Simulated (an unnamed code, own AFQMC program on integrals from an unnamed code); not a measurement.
# SiNH (singlet): quantum Monte Carlo beside coupled cluster at angle N2–Si1–H3 = 180.0°, cc-pVDZ

Aim: compute SiNH (singlet) with auxiliary-field quantum Monte Carlo on the same integrals as coupled cluster, and set the energies side by side.

Method: cc-pVDZ, frozen cores; program: unnamed code, Gaussian basis, and an in-house AFQMC program on its integrals; all values are calculated.

To be run: PBE (unrestricted); r2SCAN (unrestricted); PBE0 (unrestricted); B3LYP (unrestricted); wB97M-V (unrestricted); B2PLYP (unrestricted); CCSD(T) on RHF; CCSDT(Q) on RHF; Phaseless AFQMC, single-determinant trial on RHF; UHF; CCSD(T) on UHF; CCSDT(Q) on UHF; Free-projection AFQMC, CISD trial on UHF.

19 further runs of the same task are left out: 19 that didn't finish.

## 1. The system

The geometry derives from a PBE0/def2-TZVP stationary point (not a proven minimum). One angle is set to the value named; bond lengths are kept.

3 atoms, charge 0, spin multiplicity 1.

Atoms are counted from 1 here; the program's logs count them from 0.

Bond lengths: Si1–N2 1.557 Å, Si1–H3 1.487 Å. Angles: N2–Si1–H3 180.0°.

## 2. PBE (unrestricted)

File in.yaml:

```yaml
crystal:
  periodic: [false, false, false]
  atoms:
    - {symbol: Si, position_ang: [0.000000, 0.000000, 0.023261]}
    - {symbol: N, position_ang: [0.000000, 0.000000, -1.533674]}
    - {symbol: H, position_ang: [0.000000, 0.000000, 1.510413]}
basis:
  gaussian: {orbitals: cc-pVDZ}
magnetization: {spin_polarized: true, initial_magnetization: 0}
hamiltonian: {xc: {name: PBE}}
output: {orbitals: {seedname: orbitals}}
```

Launch:

```sh
> dft run in.yaml --threads 1 --pin off --events-out ev --progress --plain --max-ram 1382MiB
```

Output:

```text
Functional definition: PBE
  name "PBE"
  cite "Perdew, Burke & Ernzerhof, Phys. Rev. Lett. 77, 3865 (1996) doi:10.1103/PhysRevLett.77.3865"
  parent pbe
  parameter kappa = 0.804
  parameter beta = 0.06672455060314922
  exchange = pbe_x(kappa = kappa, mu = beta*pi^2/3)
  correlation = pbe_c(beta = beta)
363 factors; integrals over basis functions are off by at most 1.3e-3 eV
mean field evaluation 1: about -9356.2848 eV, gradient 6.0e1 eV
mean field evaluation 2: about -9208.9078 eV, gradient 1.2e2 eV
mean field evaluation 4: about -9370.6909 eV, gradient 2.6e1 eV
mean field evaluation 8: about -9374.5664 eV, gradient 7.0e-1 eV
mean field evaluation 16: about -9374.5653 eV, gradient 2.8e-6 eV
mean field -9374.56531926 eV, -344.5089211743 hartree, gradient 1.4e-6 eV, S^2 0.000000; 1 other end points of the search recorded, 0 dependent functions left out
reference -9374.56534534 eV, -344.5089221325 hartree; 11, 11 occupied and 26, 26 virtual orbitals, 363 factors
Total energy: -9374.56534534 eV, -344.5089221325 hartree
```

Wall time 0.48 s (1 thread of AMD EPYC 9R14 (Zen 4), shared host).

From the report: ⟨S²⟩ of the determinant 0.000 (pure singlet: 0.00).

## 3. r2SCAN (unrestricted)

in.yaml: that of step 2 with these lines changed.

```diff
@@ -9,3 +9,2 @@
 magnetization: {spin_polarized: true, initial_magnetization: 0}
-hamiltonian: {xc: {name: PBE}}
-output: {orbitals: {seedname: orbitals}}
+hamiltonian: {xc: {name: r2SCAN}}
```

The command is unchanged.

Output:

```text
Functional definition: r2SCAN
  name "r2SCAN"
  cite "Furness, Kaplan, Ning, Perdew & Sun, J. Phys. Chem. Lett. 11, 8208 (2020) doi:10.1021/acs.jpclett.0c02405"
  cite "Furness, Kaplan, Ning, Perdew & Sun, J. Phys. Chem. Lett. 11, 9248 (2020) doi:10.1021/acs.jpclett.0c03077"
  parent r2scan
  parameter k0 = 0.174
  parameter k1 = 0.065
  parameter a1 = 4.9479
  exchange = r2scan_x(k0 = k0, k1 = k1, a1 = a1)
  correlation = r2scan_c
363 factors; integrals over basis functions are off by at most 1.3e-3 eV
mean field evaluation 1: about -9362.5624 eV, gradient 5.5e1 eV
mean field evaluation 2: about -9227.5321 eV, gradient 1.1e2 eV
mean field evaluation 4: about -9376.7743 eV, gradient 1.7e1 eV
mean field evaluation 8: about -9378.5441 eV, gradient 4.2e-1 eV
mean field evaluation 16: about -9378.5437 eV, gradient 1.2e-5 eV
mean field -9378.54374284 eV, -344.6551255441 hartree, gradient 1.2e-5 eV, S^2 0.000000; 1 other end points of the search recorded, 0 dependent functions left out
reference -9378.54375081 eV, -344.6551258370 hartree; 11, 11 occupied and 26, 26 virtual orbitals, 363 factors
Total energy: -9378.54375081 eV, -344.6551258370 hartree
```

It took 1 s on 1 thread of AMD EPYC 9R14 (Zen 4), shared host.

From the report: ⟨S²⟩ of the determinant 0.000 (pure singlet: 0.00).

## 4. PBE0 (unrestricted)

in.yaml: that of step 3 with these lines changed.

```diff
@@ -9,2 +9,3 @@
 magnetization: {spin_polarized: true, initial_magnetization: 0}
-hamiltonian: {xc: {name: r2SCAN}}
+hamiltonian: {xc: {name: PBE0}}
+output: {orbitals: {seedname: orbitals}}
```

Launched as before.

Output:

```text
Functional definition: PBE0
  name "PBE0"
  cite "Adamo & Barone, J. Chem. Phys. 110, 6158 (1999) doi:10.1063/1.478522"
  cite "Perdew, Burke & Ernzerhof, Phys. Rev. Lett. 77, 3865 (1996) doi:10.1103/PhysRevLett.77.3865"
  parent pbe
  parameter a = 0.25
  parameter kappa = 0.804
  parameter beta = 0.06672455060314922
  exchange = (1 - a)*pbe_x(kappa = kappa, mu = beta*pi^2/3) + a*exact_x
  correlation = pbe_c(beta = beta)
363 factors; integrals over basis functions are off by at most 1.3e-3 eV
mean field evaluation 1: about -9361.1385 eV, gradient 5.1e1 eV
mean field evaluation 2: about -9244.8484 eV, gradient 1.1e2 eV
mean field evaluation 4: about -9374.7200 eV, gradient 2.3e0 eV
mean field evaluation 8: about -9374.8256 eV, gradient 6.6e-1 eV
mean field evaluation 16: about -9374.8278 eV, gradient 4.0e-6 eV
mean field -9374.82779532 eV, -344.5185669914 hartree, gradient 4.0e-6 eV, S^2 0.000000; 1 other end points of the search recorded, 0 dependent functions left out
reference -9374.82781472 eV, -344.5185677045 hartree; 11, 11 occupied and 26, 26 virtual orbitals, 363 factors
Total energy: -9374.82781472 eV, -344.5185677045 hartree
```

Run time: 0.63 s. Hardware: 1 thread of AMD EPYC 9R14 (Zen 4), shared host.

From the report: ⟨S²⟩ of the determinant 0.000 (pure singlet: 0.00).

## 5. B3LYP (unrestricted)

in.yaml: that of step 4 with these lines changed.

```diff
@@ -9,3 +9,2 @@
 magnetization: {spin_polarized: true, initial_magnetization: 0}
-hamiltonian: {xc: {name: PBE0}}
-output: {orbitals: {seedname: orbitals}}
+hamiltonian: {xc: {name: B3LYP}}
```

Same command.

Output, cut to the lines that bear on the results:

```text
Functional definition: B3LYP
  name "B3LYP"
  cite "Stephens, Devlin, Chabalowski & Frisch, J. Phys. Chem. 98, 11623 (1994) doi:10.1021/j100096a001"
  cite "Becke, Phys. Rev. A 38, 3098 (1988) doi:10.1103/PhysRevA.38.3098"
  cite "Lee, Yang & Parr, Phys. Rev. B 37, 785 (1988) doi:10.1103/PhysRevB.37.785"
  cite "Vosko, Wilk & Nusair, Can. J. Phys. 58, 1200 (1980) doi:10.1139/p80-159"
[...]
363 factors; integrals over basis functions are off by at most 1.3e-3 eV
[...]
mean field -9380.58025291 eV, -344.7299659089 hartree, gradient 2.7e-5 eV, S^2 0.000000; 1 other end points of the search recorded, 0 dependent functions left out
reference -9380.58043820 eV, -344.7299727181 hartree; 11, 11 occupied and 26, 26 virtual orbitals, 363 factors
Total energy: -9380.58043820 eV, -344.7299727181 hartree
```

Run time: 0.67 s. Hardware: 1 thread of AMD EPYC 9R14 (Zen 4), shared host.

From the report: ⟨S²⟩ of the determinant 0.000 (pure singlet: 0.00).

## 6. wB97M-V (unrestricted)

in.yaml: that of step 5 with these lines changed.

```diff
@@ -9,2 +9,3 @@
 magnetization: {spin_polarized: true, initial_magnetization: 0}
-hamiltonian: {xc: {name: B3LYP}}
+hamiltonian: {xc: {name: wB97M-V}}
+output: {orbitals: {seedname: orbitals}}
```

Launched as before.

Output, cut to the lines that bear on the results:

```text
Functional definition: wB97M-V
  name "wB97M-V"
  cite "Mardirossian & Head-Gordon, J. Chem. Phys. 144, 214110 (2016) doi:10.1063/1.4952647"
  cite "Becke, J. Chem. Phys. 107, 8554 (1997) doi:10.1063/1.475007"
  cite "Vydrov & Van Voorhis, J. Chem. Phys. 133, 244103 (2010) doi:10.1063/1.3521275"
  # Of w^i u^j: cxij and so on, Table III.
[...]
  gx(w, u) = 1 - cx + cx01*u + cx10*w
  gss(w, u) = css00 + css04*u^4 + css10*w + css20*w^2 + css43*w^4*u^3
  gos(w, u) = cos00 + cos10*w + (cos20 + cos21*u)*w^2 + (cos60 + cos61*u)*w^6
[...]
      + integral(e_c_pw_mod_opposite_spin*gos(b97_w_opposite, b97_u_opposite)) + vv10(b, c)
363 factors; integrals over basis functions are off by at most 1.3e-3 eV
113 factors; integrals over basis functions are off by at most 1.3e-5 eV
[...]
mean field -9378.92727152 eV, -344.6692199631 hartree, gradient 1.0e-5 eV, S^2 0.000000; 1 other end points of the search recorded, 0 dependent functions left out
reference -9378.92730029 eV, -344.6692210203 hartree; 11, 11 occupied and 26, 26 virtual orbitals, 363 factors
Total energy: -9378.92730029 eV, -344.6692210203 hartree
```

Wall time 2.1 s (1 thread of AMD EPYC 9R14 (Zen 4), shared host).

From the report: ⟨S²⟩ of the determinant 0.000 (pure singlet: 0.00).

## 7. B2PLYP (unrestricted)

in.yaml: that of step 6 with these lines changed.

```diff
@@ -9,3 +9,3 @@
 magnetization: {spin_polarized: true, initial_magnetization: 0}
-hamiltonian: {xc: {name: wB97M-V}}
-output: {orbitals: {seedname: orbitals}}
+hamiltonian: {xc: {name: B2PLYP}}
+correlation: {electrons: outside_noble_gas}
```

Launched as before.

Output, cut to the lines that bear on the results:

```text
Functional definition: B2PLYP
  name "B2PLYP"
  cite "Grimme, J. Chem. Phys. 124, 034108 (2006) doi:10.1063/1.2148954"
  cite "Becke, Phys. Rev. A 38, 3098 (1988) doi:10.1103/PhysRevA.38.3098"
  cite "Lee, Yang & Parr, Phys. Rev. B 37, 785 (1988) doi:10.1103/PhysRevB.37.785"
[...]
363 factors; integrals over basis functions are off by at most 1.3e-3 eV
[...]
mean field -9372.59994525 eV, -344.4366950117 hartree, gradient 2.7e-6 eV, S^2 0.106540; 9 other end points of the search recorded, 0 dependent functions left out
6 core orbitals not correlated: weight in the atoms' cores, before any rotation towards them, 1.000 or more for the frozen orbitals, at most 0.000 for the correlated occupied ones
reference -9372.60006327 eV, -344.4366993488 hartree; 5, 5 occupied and 26, 26 virtual orbitals, 363 factors
second order -10.71939036 eV of doubles, -0.00000000 eV of singles
Total energy: -9375.49429867 eV, -344.5430605379 hartree
```

Run time: 2.2 s. Hardware: 1 thread of AMD EPYC 9R14 (Zen 4), shared host.

From the report: ⟨S²⟩ of the determinant 0.107 (pure singlet: 0.00).

## 8. CCSD(T) on RHF

in.yaml: that of step 7 with these lines changed.

```diff
@@ -8,4 +8,3 @@
   gaussian: {orbitals: cc-pVDZ}
-magnetization: {spin_polarized: true, initial_magnetization: 0}
-hamiltonian: {xc: {name: B2PLYP}}
-correlation: {electrons: outside_noble_gas}
+magnetization: {spin_polarized: false}
+correlation: {method: ccsd_t, electrons: outside_noble_gas, hamiltonian_folder: ham}
```

The command is unchanged.

Output, cut to the lines that bear on the results:

```text
Functional definition: HF
  name "HF"
  cite "Fock, Z. Phys. 61, 126 (1930) doi:10.1007/BF01340294"
  parent pbe
[...]
363 factors; integrals over basis functions are off by at most 1.3e-3 eV
[...]
mean field -9355.25151997 eV, -343.7991521418 hartree, gradient 1.3e-6 eV, S^2 0.000000; 0 other end points of the search recorded, 0 dependent functions left out; unrestricted orbitals would lower it
6 core orbitals not correlated: weight in the atoms' cores, before any rotation towards them, 1.000 or more for the frozen orbitals, at most 0.000 for the correlated occupied ones
reference -9355.25151997 eV, -343.7991521418 hartree; 5, 5 occupied and 26, 26 virtual orbitals, 363 factors
second order -8.16440081 eV of doubles, -0.00000000 eV of singles
cycle   1  -7.33978582 eV  change    8.2e-1 eV  update   1.8e-1
[...]
cycle  11  -8.09683991 eV  change   -7.8e-6 eV  update   1.1e-5
perturbative correction -0.52929405 eV, -0.0194511976 hartree
Total energy: -9363.87765393 eV, -344.1161567177 hartree
```

Wall time 0.33 s (1 thread of AMD EPYC 9R14 (Zen 4), shared host).

From the report: correlation -8.6261 eV; T1 0.033; largest double amplitude 0.12.

This run also writes the integrals to the folder ham.

## 9. CCSDT(Q) on RHF

in.yaml: that of step 8 with these lines changed.

```diff
@@ -9,2 +9,2 @@
 magnetization: {spin_polarized: false}
-correlation: {method: ccsd_t, electrons: outside_noble_gas, hamiltonian_folder: ham}
+correlation: {method: ccsdt_q, electrons: outside_noble_gas}
```

Same command.

Output, cut to the lines that bear on the results:

```text
Functional definition: HF
  name "HF"
  cite "Fock, Z. Phys. 61, 126 (1930) doi:10.1007/BF01340294"
  parent pbe
[...]
664 factors; integrals over basis functions are off by at most 1.2e-7 eV
[...]
mean field -9355.25160981 eV, -343.7991554431 hartree, gradient 1.3e-6 eV, S^2 0.000000; 0 other end points of the search recorded, 0 dependent functions left out; unrestricted orbitals would lower it
6 core orbitals not correlated: weight in the atoms' cores, before any rotation towards them, 1.000 or more for the frozen orbitals, at most 0.000 for the correlated occupied ones
reference -9355.25160981 eV, -343.7991554431 hartree; 5, 5 occupied and 26, 26 virtual orbitals, 664 factors
second order -8.16440348 eV of doubles, -0.00000000 eV of singles
cycle   1  -7.33976917 eV  change    8.2e-1 eV  update   2.0e-1
[...]
cycle  18  -8.63245542 eV  change   -6.6e-7 eV  update   5.3e-7
perturbative correction -0.09059576 eV, -0.0033293326 hartree
Total energy: -9363.97466099 eV, -344.1197216613 hartree
```

It took 1.8 s on 1 thread of AMD EPYC 9R14 (Zen 4), shared host.

From the report: correlation -8.7231 eV; T1 0.034; largest double amplitude 0.14.

(Part 1 of 2 ends here.)
